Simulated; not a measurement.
# N2H (doublet): inputs that go wrong at angle N2–N1–H3 = 104.3°

4 inputs are run for N2H (doublet) as typed; the log has to tell whether the result can be used and what must change.

Computed with an electronic-structure code, Gaussian basis. Level: the settings change from run to run.

## (1) The geometry

The geometry derives from a PBE0/def2-TZVP stationary point (not a proven minimum). One angle is set to the value named; bond lengths are kept.

3 atoms, charge 0, spin multiplicity 2.

Atoms are counted from 1 here; the program's logs count them from 0.

Bond lengths: N1–N2 1.165 Å, N1–H3 1.057 Å. Angles: N2–N1–H3 104.3°.

Coordinates:

```csv
atom,x (Å),y (Å),z (Å)
N1,0.0000,-0.1945,0.5189
N2,0.0000,0.1434,-0.5956
H3,0.0000,0.7095,1.0657
```

## (2) Try 1

File in.yaml:

```yaml
crystal:
  periodic: [false, false, false]
  atoms:
    - {symbol: N, position_ang: [0.000000, -0.194499, 0.518939]}
    - {symbol: N, position_ang: [0.000000, 0.143441, -0.595630]}
    - {symbol: H, position_ang: [0.000000, 0.709522, 1.065732]}
basis:
  gaussian: {orbitals: cc-pVDZ}
magnetization: {spin_polarized: false, initial_magnetization: 1}
correlation: {method: ccsd_t, frozen_orbitals: {"N": 0}}
output: {forces: true}
```

Started as:

```bash
> dft run in.yaml --threads 1 --pin off --events-out ev --progress --plain --max-ram 2393MiB
```

The log of the run:

```text
Functional definition: HF
  name "HF"
  cite "Fock, Z. Phys. 61, 126 (1930) doi:10.1007/BF01340294"
  parent pbe
  exchange = exact_x
  correlation = 0
Error: "frozen_orbitals" has no count for H
```

Run time: 0.03 s. Hardware: 1 thread of Arm Neoverse V1, shared host.

**Diagnosis.** The run was refused. The frozen-orbital counts are incomplete or too large. Fix: leave frozen_orbitals out, or give each element a count that its core has.

## (3) Try 2

File in.yaml:

```yaml
crystal:
  periodic: [false, false, false]
  atoms:
    - {symbol: N, position_ang: [0.000000, -0.194499, 0.518939]}
    - {symbol: N, position_ang: [0.000000, 0.143441, -0.595630]}
    - {symbol: H, position_ang: [0.000000, 0.709522, 1.065732]}
basis:
  gaussian: {orbitals: cc-pVDZ}
correlation: {active_space: {window: {electrons: 3, orbitals: 3}}}
magnetization: {spin_polarized: true, initial_magnetization: 1}
```

Launched as before.

The log of the run:

```text
Error: invalid value for `correlation.active_space`: it starts from restricted Hartree–Fock orbitals; set hamiltonian.xc: hf without magnetization.spin_polarized
```

Run time: 0.03 s. Hardware: 1 thread of Arm Neoverse V1, shared host.

**Diagnosis.** The run was refused. An active space is asked on unrestricted orbitals. Fix: drop spin_polarized: true.

## (4) Try 3

File in.yaml:

```yaml
crystal:
  periodic: [false, false, false]
  atoms:
    - {symbol: N, position_ang: [0.000000, -0.194499, 0.518939]}
    - {symbol: N, position_ang: [0.000000, 0.143441, -0.595630]}
    - {symbol: H, position_ang: [0.000000, 0.709522, 1.065732]}
basis:
  gaussian: {orbitals: STO-3G}
magnetization: {spin_polarized: false, initial_magnetization: 1}
correlation: {method: ccsdtqp, electrons: valence}
scf: {lower_state_search: off}
```

Launched as before.

The log of the run:

```text
Error: YAML parse error: error: line 10 column 23: unknown variant `ccsdtqp`, expected one of mp2, rpa, ccsd, ccsd_t, bccd, bccd_t, ccsdt, ccsdt_q, ccsdt_q_b, ccsdtq, fci, sc_nevpt2, fic_nevpt4_sd, fic_mrcisd_q, fic_mrcisd_q_relaxed
  --> <input>:10:23
   |
 8 |   gaussian: {orbitals: STO-3G}
 9 | magnetization: {spin_polarized: false, initial_magnetization: 1}
10 | correlation: {method: ccsdtqp, electrons: valence}
   |                       ^ unknown variant `ccsdtqp`, expected one of mp2, rpa, ccsd, ccsd_t, bccd, bccd_t, ccsdt, ccsdt_q, ccsdt_q_b, ccsdtq, fci, sc_nevpt2, fic_nevpt4_sd, fic_mrcisd_q, fic_mrcisd_q_relaxed
11 | scf: {lower_state_search: off}
   |
```

Run time: 0.03 s. Hardware: 1 thread of Arm Neoverse V1, shared host.

What is wrong: The run was refused. The method's name isn't one that the program knows. Fix: name one from the list in the message. 

## (5) Try 4

File in.yaml:

```yaml
crystal:
  periodic: [false, false, false]
  atoms:
    - {symbol: N, position_ang: [0.000000, -0.194499, 0.518939]}
    - {symbol: N, position_ang: [0.000000, 0.143441, -0.595630]}
    - {symbol: H, position_ang: [0.000000, 0.709522, 1.065732]}
basis:
  gaussian: {orbitals: cc-pVDZ}
magnetization: {spin_polarized: false, initial_magnetization: 1}
correlation: {method: ccsdt, electrons: all}
output: {forces: true}
```

Launched as before.

The log of the run:

```text
Functional definition: HF
  name "HF"
  cite "Fock, Z. Phys. 61, 126 (1930) doi:10.1007/BF01340294"
  parent pbe
  exchange = exact_x
  correlation = 0
606 factors; integrals over basis functions are off by at most 2.0e-7 eV
mean field evaluation 1: about -2976.9633 eV, gradient 1.3e1 eV
mean field evaluation 2: about -2976.9673 eV, gradient 1.3e1 eV
mean field evaluation 4: about -2977.6207 eV, gradient 3.0e0 eV
mean field evaluation 8: about -2977.6809 eV, gradient 1.5e-1 eV
mean field evaluation 16: about -2977.6627 eV, gradient 1.3e0 eV
mean field evaluation 32: about -2975.4269 eV, gradient 7.0e-4 eV
mean field -2977.68126037 eV, -109.4277679736 hartree, gradient 2.7e-6 eV, S^2 0.750000; 1 other end points of the search recorded, 0 dependent functions left out
mean field evaluation 64: about -2977.9024 eV, gradient 2.1e-4 eV
determinant -2977.68126037 eV, -109.4277679736 hartree, with singles and doubles -2986.46002352 eV, -109.7503815690 hartree
determinant -2975.42694532 eV, -109.3449234237 hartree, with singles and doubles -2984.17269244 eV, -109.6663237021 hartree
reference -2977.68126037 eV, -109.4277679736 hartree; 8, 7 occupied and 25, 26 virtual orbitals, 606 factors
second order -8.22840057 eV of doubles, -0.10490096 eV of singles
cycle   1  -8.40128518 eV  change   -6.6e-2 eV  update   9.1e-2
cycle   2  -8.86038431 eV  change   -4.6e-1 eV  update   4.1e-2
cycle   3  -9.12539321 eV  change   -2.7e-1 eV  update   2.3e-2
cycle   4  -9.09873525 eV  change    2.7e-2 eV  update   8.9e-3
cycle   5  -9.08694475 eV  change    1.2e-2 eV  update   5.6e-3
cycle   6  -9.09556797 eV  change   -8.6e-3 eV  update   2.0e-3
cycle   7  -9.09478153 eV  change    7.9e-4 eV  update   9.4e-4
cycle   8  -9.09418595 eV  change    6.0e-4 eV  update   4.8e-4
cycle   9  -9.09450860 eV  change   -3.2e-4 eV  update   2.3e-4
cycle  10  -9.09440455 eV  change    1.0e-4 eV  update   1.3e-4
cycle  11  -9.09470917 eV  change   -3.0e-4 eV  update   6.4e-5
cycle  12  -9.09473200 eV  change   -2.3e-5 eV  update   3.1e-5
cycle  13  -9.09472957 eV  change    2.4e-6 eV  update   1.5e-5
cycle  14  -9.09471614 eV  change    1.3e-5 eV  update   7.4e-6
cycle  15  -9.09471633 eV  change   -1.9e-7 eV  update   3.1e-6
cycle  16  -9.09471642 eV  change   -9.5e-8 eV  update   1.5e-6
cycle  17  -9.09471808 eV  change   -1.7e-6 eV  update   6.8e-7
the calculation of the forces begins
Error: SIGTERM received: run cancelled behind 65 evaluations of the mean field
```

Wall time 2.3 min (1 thread of Arm Neoverse V1, shared host).

What is wrong: The run was cut at its time limit. It needs more time than it was given. Cure: a longer limit or a lower level.

## (6) How the runs ended

```csv
try,level,ended,cause,time
1,CCSD(T) on ROHF/cc-pVDZ,refused,the frozen-orbital counts are incomplete or too large,0.03 s
2,"CASSCF(3,3)/cc-pVDZ",refused,an active space is asked on unrestricted orbitals,0.03 s
3,'ccsdtqp'/STO-3G,refused,the method's name isn't one that the program knows,0.03 s
4,CCSDT on ROHF/cc-pVDZ,cut at its time limit,it needs more time than it was given,2.3 min
```

3 refused, 1 cut at its time limit.
